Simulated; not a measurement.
**Si2 (triplet): correlated methods under varied settings**

Aim: run Si2 (triplet) at one geometry under a spread of methods and options, and see what each costs and gives.

Program: an electronic-structure code, Gaussian basis. Level of theory: the settings change from run to run. These are calculated values, not measurements.

11 further runs of the same task are left out: 1 that didn't finish, 10 set aside as unsound or not needed.

### Step 1. What is computed

The geometry is a PBE0/def2-TZVP stationary point (not a proven minimum) of the parent state, kept for this charge and spin.

2 atoms, charge 0, spin multiplicity 3.

Atoms are counted from 1 here; the program's logs count them from 0.

Bond lengths: Si1–Si2 2.286 Å.

### Step 2. HF/cc-pVDZ

Contents of in.yaml:

```yaml
crystal:
  periodic: [false, false, false]
  atoms:
    - {symbol: Si, position_ang: [0.000000, 0.000000, 0.000000]}
    - {symbol: Si, position_ang: [0.000000, 0.000000, 2.286080]}
basis:
  gaussian: {orbitals: cc-pVDZ}
magnetization: {spin_polarized: false, initial_magnetization: 2}
hamiltonian: {xc: hf}
output: {orbitals: {seedname: orbitals}}
```

The run is started by

```console
> dft run in.yaml --threads 1 --pin off --events-out ev --progress --plain --max-ram 2393MiB
```

The program printed:

```text
Functional definition: HF
  name "HF"
  cite "Fock, Z. Phys. 61, 126 (1930) doi:10.1007/BF01340294"
  parent pbe
  exchange = exact_x
  correlation = 0
370 factors; integrals over basis functions are off by at most 9.7e-4 eV
mean field evaluation 1: about -15720.4840 eV, gradient 3.9e0 eV
mean field evaluation 2: about -15720.6176 eV, gradient 4.2e0 eV
mean field evaluation 4: about -15720.8242 eV, gradient 3.6e-1 eV
mean field evaluation 8: about -15720.8297 eV, gradient 5.4e-2 eV
mean field evaluation 16: about -15720.8912 eV, gradient 4.8e-1 eV
mean field evaluation 32: about -15721.1550 eV, gradient 2.1e0 eV
mean field evaluation 64: about -15714.7181 eV, gradient 6.3e0 eV
mean field evaluation 96: about -15720.8298 eV, gradient 3.0e-5 eV
mean field -15721.54001164 eV, -577.7559389852 hartree, gradient 7.6e-6 eV, S^2 2.000000; 3 other end points of the search recorded, 0 dependent functions left out
reference -15721.54001164 eV, -577.7559389852 hartree; 15, 13 occupied and 21, 23 virtual orbitals, 370 factors
Total energy: -15721.54001164 eV, -577.7559389852 hartree
```

Run time: 0.39 s. Hardware: 1 thread of Arm Neoverse V2, shared host.

### Step 3. CASCI(4,3)/cc-pVDZ

in.yaml: that of step 2 with these lines changed.

```diff
@@ -8,3 +8,4 @@
 magnetization: {spin_polarized: false, initial_magnetization: 2}
-hamiltonian: {xc: hf}
-output: {orbitals: {seedname: orbitals}}
+correlation: {active_space: {window: {electrons: 4, orbitals: 3}, fixed_orbitals: true}}
+scf: {lower_state_search: full}
+output: {forces: true}
```

Launched as before.

The program printed:

```text
Functional definition: HF
  name "HF"
  cite "Fock, Z. Phys. 61, 126 (1930) doi:10.1007/BF01340294"
  parent pbe
  exchange = exact_x
  correlation = 0
370 factors; integrals over basis functions are off by at most 9.7e-4 eV
mean field evaluation 1: about -15720.4840 eV, gradient 3.9e0 eV
mean field evaluation 2: about -15720.6176 eV, gradient 4.2e0 eV
mean field evaluation 4: about -15720.8242 eV, gradient 3.6e-1 eV
mean field evaluation 8: about -15720.8297 eV, gradient 5.4e-2 eV
mean field evaluation 16: about -15720.8912 eV, gradient 4.9e-1 eV
mean field evaluation 32: about -15720.6268 eV, gradient 4.5e0 eV
mean field evaluation 64: about -15721.5391 eV, gradient 1.2e-1 eV
mean field evaluation 96: about -15721.2676 eV, gradient 1.5e0 eV
mean field evaluation 128: about -15720.7407 eV, gradient 8.3e0 eV
mean field evaluation 160: about -15721.5270 eV, gradient 1.3e0 eV
mean field -15721.54001164 eV, -577.7559389852 hartree, gradient 1.6e-6 eV, S^2 2.000000; 14 other end points of the search recorded, 0 dependent functions left out
reference -15721.54001164 eV, -577.7559389852 hartree; 15, 13 occupied and 21, 23 virtual orbitals, 370 factors
state -15721.54001164 eV, -577.7559389852 hartree
the calculation of the forces begins
Total energy: -15721.54001164 eV, -577.7559389852 hartree
Atom 0 at     0.000000     0.000000     0.000000 Å, force    -0.000000    -0.000000     0.768678 eV/Å
Atom 1 at     0.000000     0.000000     2.286080 Å, force     0.000000     0.000000    -0.768678 eV/Å
Dipole moment:    -0.000000     0.000000     0.000000 e Å
```

It took 0.69 s on 1 thread of Arm Neoverse V2, shared host.

From the report: 2 determinants; active occupations 2.00, 1.00, 1.00. With so small a space the active step adds no correlation: the energy is the mean field's.

### Step 4. HF/cc-pVDZ

Contents of in.yaml:

```yaml
crystal:
  periodic: [false, false, false]
  atoms:
    - {symbol: Si, position_ang: [0.000000, 0.000000, 0.000000]}
    - {symbol: Si, position_ang: [0.000000, 0.000000, 2.286080]}
basis:
  gaussian: {orbitals: cc-pVDZ}
magnetization: {spin_polarized: false, initial_magnetization: 2}
hamiltonian: {xc: hf}
output: {forces: true, orbitals: {seedname: orbitals}}
```

Launched as before.

The program printed:

```text
Functional definition: HF
  name "HF"
  cite "Fock, Z. Phys. 61, 126 (1930) doi:10.1007/BF01340294"
  parent pbe
  exchange = exact_x
  correlation = 0
370 factors; integrals over basis functions are off by at most 9.7e-4 eV
mean field evaluation 1: about -15720.4840 eV, gradient 3.9e0 eV
mean field evaluation 2: about -15720.6176 eV, gradient 4.2e0 eV
mean field evaluation 4: about -15720.8242 eV, gradient 3.6e-1 eV
mean field evaluation 8: about -15720.8297 eV, gradient 5.4e-2 eV
mean field evaluation 16: about -15720.8912 eV, gradient 4.8e-1 eV
mean field evaluation 32: about -15721.1550 eV, gradient 2.1e0 eV
mean field evaluation 64: about -15714.7181 eV, gradient 6.3e0 eV
mean field evaluation 96: about -15720.8298 eV, gradient 3.0e-5 eV
mean field -15721.54001164 eV, -577.7559389852 hartree, gradient 7.6e-6 eV, S^2 2.000000; 3 other end points of the search recorded, 0 dependent functions left out
the calculation of the forces begins
reference -15721.54001164 eV, -577.7559389852 hartree; 15, 13 occupied and 21, 23 virtual orbitals, 370 factors
Total energy: -15721.54001164 eV, -577.7559389852 hartree
Atom 0 at     0.000000     0.000000     0.000000 Å, force    -0.000000    -0.000000     0.768678 eV/Å
Atom 1 at     0.000000     0.000000     2.286080 Å, force     0.000000     0.000000    -0.768678 eV/Å
Dipole moment:    -0.000000     0.000000    -0.000000 e Å
```

It took 0.48 s on 1 thread of Arm Neoverse V2, shared host.

### Step 5. MP2 on UHF/cc-pVDZ

Contents of in.yaml:

```yaml
crystal:
  periodic: [false, false, false]
  atoms:
    - {symbol: Si, position_ang: [0.000000, 0.000000, 0.000000]}
    - {symbol: Si, position_ang: [0.000000, 0.000000, 2.286080]}
basis:
  gaussian: {orbitals: cc-pVDZ}
magnetization: {spin_polarized: true, initial_magnetization: 2}
correlation: {method: mp2, electrons: outside_noble_gas}
```

Same command.

The program printed:

```text
Functional definition: HF
  name "HF"
  cite "Fock, Z. Phys. 61, 126 (1930) doi:10.1007/BF01340294"
  parent pbe
  exchange = exact_x
  correlation = 0
370 factors; integrals over basis functions are off by at most 9.7e-4 eV
mean field evaluation 1: about -15720.4772 eV, gradient 4.3e0 eV
mean field evaluation 2: about -15720.6186 eV, gradient 4.4e0 eV
mean field evaluation 4: about -15720.9688 eV, gradient 3.6e-1 eV
mean field evaluation 8: about -15720.9740 eV, gradient 9.1e-5 eV
mean field evaluation 16: about -15720.9741 eV, gradient 2.3e-4 eV
mean field evaluation 32: about -15720.9773 eV, gradient 3.7e-1 eV
mean field evaluation 64: about -15721.2700 eV, gradient 1.8e-2 eV
mean field evaluation 96: about -15721.6275 eV, gradient 4.8e-2 eV
mean field evaluation 128: about -15721.2108 eV, gradient 4.9e0 eV
mean field -15721.62788433 eV, -577.7591682472 hartree, gradient 3.7e-7 eV, S^2 2.014886; 13 other end points of the search recorded, 0 dependent functions left out
10 core orbitals not correlated: weight in the atoms' cores, before any rotation towards them, 1.000 or more for the frozen orbitals, at most 0.000 for the correlated occupied ones
reference -15721.62788433 eV, -577.7591682472 hartree; 5, 3 occupied and 21, 23 virtual orbitals, 370 factors
second order -3.48957598 eV of doubles, -0.00000000 eV of singles
Total energy: -15725.11746032 eV, -577.8874077993 hartree
```

Wall time 0.81 s (1 thread of Arm Neoverse V2, shared host).

From the report: ⟨S²⟩ of the determinant 2.015 (pure triplet: 2.00).

### Step 6. MRCISD+Q(2,3)/cc-pVDZ

Contents of in.yaml:

```yaml
crystal:
  periodic: [false, false, false]
  atoms:
    - {symbol: Si, position_ang: [0.000000, 0.000000, 0.000000]}
    - {symbol: Si, position_ang: [0.000000, 0.000000, 2.286080]}
basis:
  gaussian: {orbitals: cc-pVDZ, fitting: {mean_field: def2-universal-jkfit}, point_charges: [{charge: -1.00, position_ang: [4.203, -0.687, -0.768]}]}
magnetization: {spin_polarized: false, initial_magnetization: 2}
correlation: {method: fic_mrcisd_q, electrons: valence, active_space: {window: {electrons: 2, orbitals: 3}, states: [{multiplicity: 3, weights: [1, 1, 0.5]}]}}
```

Launched as before.

The program printed:

```text
Functional definition: HF
  name "HF"
  cite "Fock, Z. Phys. 61, 126 (1930) doi:10.1007/BF01340294"
  parent pbe
  exchange = exact_x
  correlation = 0
256 factors; integrals over basis functions are off by at most 1.8e-2 eV
mean field evaluation 1: about -15720.6930 eV, gradient 5.6e0 eV
mean field evaluation 2: about -15720.8422 eV, gradient 4.4e0 eV
mean field evaluation 4: about -15721.0034 eV, gradient 3.1e-1 eV
mean field evaluation 8: about -15721.0106 eV, gradient 8.7e-2 eV
mean field evaluation 16: about -15721.7287 eV, gradient 1.4e-3 eV
mean field evaluation 32: about -15721.7027 eV, gradient 6.1e-1 eV
mean field -15721.72866843 eV, -577.7628719945 hartree, gradient 1.8e-6 eV, S^2 2.000000; 10 other end points of the search recorded, 0 dependent functions left out
reference -15721.72866843 eV, -577.7628719945 hartree; 15, 13 occupied and 21, 23 virtual orbitals, 256 factors
state -15721.67928898 eV, -577.7610573329 hartree
state -15719.71477180 eV, -577.6888626583 hartree
state -15718.34294062 eV, -577.6384487922 hartree
contracted CI cycle   1: correlation 0.00000000 eV, 0.0000000000 hartree, residual 1.22e1 eV
contracted CI cycle   2: correlation -3.97732847 eV, -0.1461641252 hartree, residual 2.25e0 eV
contracted CI cycle   3: correlation -4.14363871 eV, -0.1522759138 hartree, residual 6.33e-1 eV
contracted CI cycle   4: correlation -4.15681437 eV, -0.1527601106 hartree, residual 1.98e-1 eV
contracted CI cycle   5: correlation -4.15812609 eV, -0.1528083155 hartree, residual 6.25e-2 eV
contracted CI cycle   6: correlation -4.15827422 eV, -0.1528137590 hartree, residual 2.58e-2 eV
contracted CI cycle   7: correlation -4.15830608 eV, -0.1528149297 hartree, residual 1.32e-2 eV
contracted CI cycle   8: correlation -4.15831302 eV, -0.1528151848 hartree, residual 5.55e-3 eV
contracted CI cycle   9: correlation -4.15831455 eV, -0.1528152409 hartree, residual 2.81e-3 eV
contracted CI cycle  10: correlation -4.15831494 eV, -0.1528152555 hartree, residual 1.43e-3 eV
contracted CI cycle  11: correlation -4.15831502 eV, -0.1528152585 hartree, residual 6.37e-4 eV
state -15721.67928898 eV, -577.7610573329 hartree; corrected -15726.39536318 eV, -577.9343698631 hartree
contracted CI cycle   1: correlation 0.00000000 eV, 0.0000000000 hartree, residual 1.17e1 eV
contracted CI cycle   2: correlation -3.76489921 eV, -0.1383574939 hartree, residual 1.87e0 eV
contracted CI cycle   3: correlation -3.89495790 eV, -0.1431370629 hartree, residual 5.95e-1 eV
contracted CI cycle   4: correlation -3.90777056 eV, -0.1436079192 hartree, residual 2.11e-1 eV
contracted CI cycle   5: correlation -3.90961585 eV, -0.1436757326 hartree, residual 1.08e-1 eV
contracted CI cycle   6: correlation -3.91032567 eV, -0.1437018180 hartree, residual 7.94e-2 eV
contracted CI cycle   7: correlation -3.91062725 eV, -0.1437129006 hartree, residual 4.23e-2 eV
contracted CI cycle   8: correlation -3.91069586 eV, -0.1437154220 hartree, residual 1.92e-2 eV
contracted CI cycle   9: correlation -3.91071107 eV, -0.1437159812 hartree, residual 9.32e-3 eV
contracted CI cycle  10: correlation -3.91071432 eV, -0.1437161003 hartree, residual 3.70e-3 eV
contracted CI cycle  11: correlation -3.91071492 eV, -0.1437161225 hartree, residual 1.83e-3 eV
contracted CI cycle  12: correlation -3.91071509 eV, -0.1437161289 hartree, residual 1.10e-3 eV
state -15719.71477180 eV, -577.6888626583 hartree; corrected -15724.14890353 eV, -577.8518139938 hartree
contracted CI cycle   1: correlation 0.00000000 eV, 0.0000000000 hartree, residual 1.23e1 eV
contracted CI cycle   2: correlation -4.17408848 eV, -0.1533949222 hartree, residual 2.54e0 eV
contracted CI cycle   3: correlation -4.40455643 eV, -0.1618644634 hartree, residual 7.54e-1 eV
contracted CI cycle   4: correlation -4.42533503 eV, -0.1626280626 hartree, residual 2.80e-1 eV
contracted CI cycle   5: correlation -4.42876173 eV, -0.1627539917 hartree, residual 1.35e-1 eV
contracted CI cycle   6: correlation -4.42987004 eV, -0.1627947212 hartree, residual 9.48e-2 eV
contracted CI cycle   7: correlation -4.43035949 eV, -0.1628127082 hartree, residual 5.58e-2 eV
contracted CI cycle   8: correlation -4.43048814 eV, -0.1628174361 hartree, residual 2.62e-2 eV
contracted CI cycle   9: correlation -4.43051745 eV, -0.1628185132 hartree, residual 1.12e-2 eV
contracted CI cycle  10: correlation -4.43052301 eV, -0.1628187176 hartree, residual 4.61e-3 eV
contracted CI cycle  11: correlation -4.43052393 eV, -0.1628187515 hartree, residual 2.26e-3 eV
contracted CI cycle  12: correlation -4.43052426 eV, -0.1628187635 hartree, residual 1.65e-3 eV
contracted CI cycle  13: correlation -4.43052448 eV, -0.1628187714 hartree, residual 1.29e-3 eV
contracted CI cycle  14: correlation -4.43052456 eV, -0.1628187744 hartree, residual 6.79e-4 eV
contracted CI cycle  15: correlation -4.43052458 eV, -0.1628187753 hartree, residual 3.88e-4 eV
contracted CI cycle  16: correlation -4.43052459 eV, -0.1628187756 hartree, residual 2.89e-4 eV
contracted CI cycle  17: correlation -4.43052460 eV, -0.1628187758 hartree, residual 1.76e-4 eV
state -15718.34294062 eV, -577.6384487922 hartree; corrected -15723.58633018 eV, -577.8311398046 hartree
Total energy: -15724.93497272 eV, -577.8807015037 hartree
```

Wall time 0.84 s (1 thread of Arm Neoverse V2, shared host).

From the report: 9 determinants; active occupations (of the averaged states) 0.80, 0.60, 0.60.

### Step 7. CCSD(T) on UHF/STO-3G

Contents of in.yaml:

```yaml
crystal:
  periodic: [false, false, false]
  atoms:
    - {symbol: Si, position_ang: [0.000000, 0.000000, 0.000000]}
    - {symbol: Si, position_ang: [0.000000, 0.000000, 2.286080]}
basis:
  gaussian: {orbitals: STO-3G}
magnetization: {spin_polarized: true, initial_magnetization: 2}
hamiltonian: {pseudopotentials: {relativity: scalar}}
correlation: {method: ccsd_t, electrons: all}
scf: {lower_state_search: off}
output: {forces: true}
```

Same command.

The program printed:

```text
Functional definition: HF
  name "HF"
  cite "Fock, Z. Phys. 61, 126 (1930) doi:10.1007/BF01340294"
  parent pbe
  exchange = exact_x
  correlation = 0
these checks for a lower state are left out or cut short: starts, cluster_reference, orbital_swaps, neighbouring_geometries, increment
188 factors; integrals over basis functions are off by at most 7.8e-6 eV
mean field evaluation 1: about -15562.9036 eV, gradient 1.8e0 eV
mean field evaluation 2: about -15562.9089 eV, gradient 1.8e0 eV
mean field evaluation 4: about -15562.9439 eV, gradient 7.9e-2 eV
mean field evaluation 8: about -15562.9440 eV, gradient 4.1e-4 eV
mean field evaluation 16: about -15563.0531 eV, gradient 1.7e0 eV
mean field -15563.21351446 eV, -571.9375475312 hartree, gradient 9.4e-6 eV, S^2 2.002482; 1 other end points of the search recorded, 0 dependent functions left out
reference -15563.21351446 eV, -571.9375475312 hartree; 15, 13 occupied and 3, 5 virtual orbitals, 188 factors
second order -1.28367322 eV of doubles, -0.00000000 eV of singles
cycle   1  -1.60027195 eV  change   -3.2e-1 eV  update   9.4e-2
cycle   2  -1.97819556 eV  change   -3.8e-1 eV  update   6.6e-2
cycle   3  -2.11426351 eV  change   -1.4e-1 eV  update   4.0e-2
cycle   4  -2.20840944 eV  change   -9.4e-2 eV  update   1.7e-2
cycle   5  -2.21535017 eV  change   -6.9e-3 eV  update   5.7e-3
cycle   6  -2.20863662 eV  change    6.7e-3 eV  update   2.2e-3
cycle   7  -2.21479518 eV  change   -6.2e-3 eV  update   9.7e-4
cycle   8  -2.21112624 eV  change    3.7e-3 eV  update   3.8e-4
cycle   9  -2.21282048 eV  change   -1.7e-3 eV  update   1.9e-4
cycle  10  -2.21248031 eV  change    3.4e-4 eV  update   8.7e-5
cycle  11  -2.21237801 eV  change    1.0e-4 eV  update   2.9e-5
cycle  12  -2.21237838 eV  change   -3.7e-7 eV  update   8.9e-6
cycle  13  -2.21237287 eV  change    5.5e-6 eV  update   3.3e-6
cycle  14  -2.21237198 eV  change    8.9e-7 eV  update   1.1e-6
cycle  15  -2.21237232 eV  change   -3.4e-7 eV  update   4.1e-7
cycle  16  -2.21237187 eV  change    4.5e-7 eV  update   1.8e-7
cycle  17  -2.21237155 eV  change    3.2e-7 eV  update   5.7e-8
perturbative correction -0.07864336 eV, -0.0028900902 hartree
the calculation of the forces begins
Total energy: -15565.50452936 eV, -572.0217407761 hartree
Relativity: scalar
Atom 0 at     0.000000     0.000000     0.000000 Å, force    -0.000000    -0.000000     1.902015 eV/Å
Atom 1 at     0.000000     0.000000     2.286080 Å, force     0.000000    -0.000000    -1.902015 eV/Å
Dipole moment:     0.000000     0.000000     0.000000 e Å
Checks for a lower state left out: starts, cluster_reference, orbital_swaps, neighbouring_geometries, increment
```

Run time: 0.72 s. Hardware: 1 thread of Arm Neoverse V2, shared host.

From the report: ⟨S²⟩ of the determinant 2.002 (pure triplet: 2.00); correlation -2.2910 eV; T1 0.058; largest double amplitude 0.25.

### Step 8. MP2 on ROHF/6-31G

Contents of in.yaml:

```yaml
crystal:
  periodic: [false, false, false]
  atoms:
    - {symbol: Si, position_ang: [0.000000, 0.000000, 0.000000]}
    - {symbol: Si, position_ang: [0.000000, 0.000000, 2.286080]}
basis:
  gaussian: {orbitals: 6-31G}
magnetization: {spin_polarized: false, initial_magnetization: 2}
correlation: {method: mp2, electrons: outside_noble_gas}
```

The command is unchanged.

The program printed:

```text
Functional definition: HF
  name "HF"
  cite "Fock, Z. Phys. 61, 126 (1930) doi:10.1007/BF01340294"
  parent pbe
  exchange = exact_x
  correlation = 0
280 factors; integrals over basis functions are off by at most 1.3e-4 eV
mean field evaluation 1: about -15718.9764 eV, gradient 3.2e0 eV
mean field evaluation 2: about -15718.9791 eV, gradient 3.2e0 eV
mean field evaluation 4: about -15719.1021 eV, gradient 2.0e-1 eV
mean field evaluation 8: about -15719.1027 eV, gradient 6.4e-5 eV
mean field evaluation 16: about -15719.5394 eV, gradient 3.7e-2 eV
mean field evaluation 32: about -15719.5342 eV, gradient 1.1e-1 eV
mean field -15719.53822676 eV, -577.6823747479 hartree, gradient 1.9e-6 eV, S^2 2.000000; 9 other end points of the search recorded, 0 dependent functions left out
mean field evaluation 64: about -15719.2238 eV, gradient 1.7e-4 eV
unrestricted determinant -15719.60509071 eV, -577.6848319526 hartree, S^2 2.6295
10 core orbitals not correlated: weight in the atoms' cores, before any rotation towards them, 1.000 or more for the frozen orbitals, at most 0.000 for the correlated occupied ones
reference -15719.53822676 eV, -577.6823747479 hartree; 5, 3 occupied and 11, 13 virtual orbitals, 280 factors
second order -1.90831980 eV of doubles, -0.02415586 eV of singles
Total energy: -15721.47070242 eV, -577.7533919185 hartree
```

It took 0.45 s on 1 thread of Arm Neoverse V2, shared host.

### Step 9. CASSCF(6,4)/6-31++G**

Contents of in.yaml:

```yaml
crystal:
  periodic: [false, false, false]
  atoms:
    - {symbol: Si, position_ang: [0.000000, 0.000000, 0.000000]}
    - {symbol: Si, position_ang: [0.000000, 0.000000, 2.286080]}
basis:
  gaussian: {orbitals: "6-31++G**"}
magnetization: {spin_polarized: false, initial_magnetization: 2}
correlation: {active_space: {window: {electrons: 6, orbitals: 4}, states: [{multiplicity: 3, weights: [1, 1, 0.5]}], root: 0}}
accuracy: high
```

Same command.

The program printed:

```text
Functional definition: HF
  name "HF"
  cite "Fock, Z. Phys. 61, 126 (1930) doi:10.1007/BF01340294"
  parent pbe
  exchange = exact_x
  correlation = 0
729 factors; integrals over basis functions are off by at most 3.7e-9 eV
mean field evaluation 1: about -15719.4171 eV, gradient 4.1e0 eV
mean field evaluation 2: about -15719.5490 eV, gradient 4.2e0 eV
mean field evaluation 4: about -15719.7716 eV, gradient 4.0e-1 eV
mean field evaluation 8: about -15719.7759 eV, gradient 6.3e-4 eV
mean field evaluation 16: about -15719.7759 eV, gradient 1.2e-8 eV
mean field evaluation 32: about -15720.4653 eV, gradient 2.4e-5 eV
mean field evaluation 64: about -15720.4626 eV, gradient 1.4e-1 eV
mean field -15720.46526118 eV, -577.7164426344 hartree, gradient 2.2e-8 eV, S^2 2.000000; 9 other end points of the search recorded, 0 dependent functions left out
reference -15720.46526118 eV, -577.7164426344 hartree; 15, 13 occupied and 31, 33 virtual orbitals, 729 factors
state -15720.44735562 eV, -577.7157846172 hartree
state -15719.76348922 eV, -577.6906529904 hartree
state -15719.75921893 eV, -577.6904960601 hartree
Total energy: -15720.44735562 eV, -577.7157846172 hartree
```

Wall time 4.2 s (1 thread of Arm Neoverse V2, shared host).

From the report: 16 determinants; active occupations (of the averaged states) 2.00, 1.40, 1.40, 1.20.

(Continued in part 2 of 2.)
